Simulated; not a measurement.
**CH₂Si (triplet): inputs that go wrong at distance Si1–H3 = 1.641 Å**

3 inputs are run for CH₂Si (triplet) as typed; the log has to tell whether the result can be used and what must change.

Program: an electronic-structure code, Gaussian basis. Level of theory: the settings change from run to run. These are calculated values, not measurements.

14 further runs of the same task are left out: 3 for a mislabelled method, 10 that didn't finish, 1 set aside as unsound or not needed.

### 1 The geometry

The geometry derives from a PBE0/def2-TZVP stationary point (not a proven minimum). One bond is set to the value named and the two fragments are kept rigid.

4 atoms, charge 0, spin multiplicity 3.

Atoms are counted from 1 here; the program's logs count them from 0.

Bond lengths: Si1–C2 1.820 Å, Si1–H3 1.641 Å, Si1–H4 1.492 Å. Angles: C2–Si1–H3 125.7°, C2–Si1–H4 125.7°, H3–Si1–H4 108.7°.

Geometry (Å):

```xyz
4
charge 0, multiplicity 3
Si    0.0000   -0.0029    0.4754
C     0.0000   -0.0029   -1.3448
H     0.0000    1.3304    1.4321
H     0.0000   -1.2154    1.3454
```

### 2 Attempt 1

Contents of in.yaml:

```yaml
crystal:
  periodic: [false, false, false]
  atoms:
    - {symbol: Si, position_ang: [0.000000, -0.002892, 0.475432]}
    - {symbol: C, position_ang: [0.000000, -0.002892, -1.344824]}
    - {symbol: H, position_ang: [0.000000, 1.330407, 1.432090]}
    - {symbol: H, position_ang: [0.000000, -1.215381, 1.345408]}
basis:
  gaussian: {orbitals: def2-SVP}
magnetization: {spin_polarized: false, initial_magnetization: 2}
correlation: {method: fic_mrcisd_q, electrons: valence, active_space: {window: {electrons: 2, orbitals: 200}}}
scf: {lower_state_search: off}
```

Launch:

```bash
dft run in.yaml --threads 1 --pin off --events-out ev --progress --plain --max-ram 2393MiB
```

Standard output:

```text
Functional definition: HF
  name "HF"
  cite "Fock, Z. Phys. 61, 126 (1930) doi:10.1007/BF01340294"
  parent pbe
  exchange = exact_x
  correlation = 0
these checks for a lower state are left out or cut short: stability, starts, cluster_reference, orbital_swaps, neighbouring_geometries, increment
415 factors; integrals over basis functions are off by at most 1.1e-3 eV
mean field evaluation 1: about -8914.0605 eV, gradient 1.3e1 eV
mean field evaluation 2: about -8914.0607 eV, gradient 1.3e1 eV
mean field evaluation 4: about -8915.0496 eV, gradient 2.7e0 eV
mean field evaluation 8: about -8915.0941 eV, gradient 2.5e-1 eV
mean field -8915.09587090 eV, -327.6237303866 hartree, gradient 7.5e-6 eV, S^2 2.000000; 0 other end points of the search recorded, 0 dependent functions left out
reference -8915.09587090 eV, -327.6237303866 hartree; 12, 10 occupied and 30, 32 virtual orbitals, 415 factors
Error: 2 electrons in 200 orbitals form no window around the highest filled level of the reference
```

It took 0.3 s on 1 thread of Arm Neoverse N1, shared host.

Diagnosis: The run stopped with an error. The active window can't be built from these electrons and orbitals. To mend it, choose counts that fit the spin, the electrons and the basis.

### 3 Attempt 2

Contents of in.yaml:

```yaml
crystal:
  periodic: [false, false, false]
  atoms:
    - {symbol: Si, position_ang: [0.000000, -0.002892, 0.475432]}
    - {symbol: C, position_ang: [0.000000, -0.002892, -1.344824]}
    - {symbol: H, position_ang: [0.000000, 1.330407, 1.432090]}
    - {symbol: H, position_ang: [0.000000, -1.215381, 1.345408]}
basis:
  gaussian: {orbitals: "6-31++G**"}
magnetization: {spin_polarized: false, initial_magnetization: 2}
correlation: {method: sc_nevpt2, electrons: outside_noble_gas, active_space: {window: {electrons: 2, orbitals: 1}}}
scf: {lower_state_search: full}
```

The command is unchanged.

Standard output:

```text
Functional definition: HF
  name "HF"
  cite "Fock, Z. Phys. 61, 126 (1930) doi:10.1007/BF01340294"
  parent pbe
  exchange = exact_x
  correlation = 0
474 factors; integrals over basis functions are off by at most 1.0e-3 eV
mean field evaluation 1: about -8916.9637 eV, gradient 1.4e1 eV
mean field evaluation 2: about -8916.9898 eV, gradient 1.4e1 eV
mean field evaluation 4: about -8918.1435 eV, gradient 3.1e0 eV
mean field evaluation 8: about -8918.1937 eV, gradient 3.1e-1 eV
mean field evaluation 16: about -8918.1977 eV, gradient 2.0e-6 eV
mean field evaluation 32: about -8909.0292 eV, gradient 2.5e1 eV
mean field evaluation 64: about -8917.7973 eV, gradient 8.8e-1 eV
mean field evaluation 96: about -8918.1437 eV, gradient 1.0e0 eV
mean field evaluation 128: about -8914.6738 eV, gradient 1.5e-4 eV
mean field evaluation 160: about -8869.7814 eV, gradient 6.2e1 eV
mean field evaluation 192: about -8918.1977 eV, gradient 1.1e-5 eV
mean field evaluation 224: about -8918.1977 eV, gradient 2.1e-6 eV
mean field -8918.19774472 eV, -327.7377221468 hartree, gradient 2.0e-6 eV, S^2 2.000000; 18 other end points of the search recorded, 0 dependent functions left out
reference -8918.19774472 eV, -327.7377221468 hartree; 12, 10 occupied and 42, 44 virtual orbitals, 474 factors
Error: 2 electrons in 1 orbitals form no window around the highest filled level of the reference
```

Run time: 3.7 s. Hardware: 1 thread of Arm Neoverse N1, shared host.

What is wrong: The run stopped with an error. The active window can't be built from these electrons and orbitals. Cure: choose counts that fit the spin, the electrons and the basis.

### 4 Attempt 3

Contents of in.yaml:

```yaml
crystal:
  periodic: [false, false, false]
  atoms:
    - {symbol: Si, position_ang: [0.000000, -0.002892, 0.475432]}
    - {symbol: C, position_ang: [0.000000, -0.002892, -1.344824]}
    - {symbol: H, position_ang: [0.000000, 1.330407, 1.432090]}
    - {symbol: H, position_ang: [0.000000, -1.215381, 1.345408]}
basis:
  gaussian: {orbitals: cc-pVDZ, fitting: {mean_field: def2-universal-jkfit}}
magnetization: {spin_polarized: false, initial_magnetization: 2}
correlation: {method: ccsd_t, frozen_orbitals: {Si: 20}}
output: {forces: true}
```

The command is unchanged.

Standard output:

```text
Functional definition: HF
  name "HF"
  cite "Fock, Z. Phys. 61, 126 (1930) doi:10.1007/BF01340294"
  parent pbe
  exchange = exact_x
  correlation = 0
Error: "frozen_orbitals" has no count for C
```

Wall time 0.06 s (1 thread of Arm Neoverse N1, shared host).

Diagnosis: The run was refused. The frozen-orbital counts are incomplete or too large. To mend it, leave frozen_orbitals out, or give each element a count that its core has.

### 5 Summary

```tsv
attempt	level	ended	cause	time
1	MRCISD+Q(2,200)/def2-SVP	stopped by an error	the active window can't be built from these electrons and orbitals	0.3 s
2	NEVPT2(2,1)/6-31++G**	stopped by an error	the active window can't be built from these electrons and orbitals	3.7 s
3	CCSD(T) on ROHF/cc-pVDZ	refused	the frozen-orbital counts are incomplete or too large	0.06 s
```

2 stopped by an error, 1 refused.
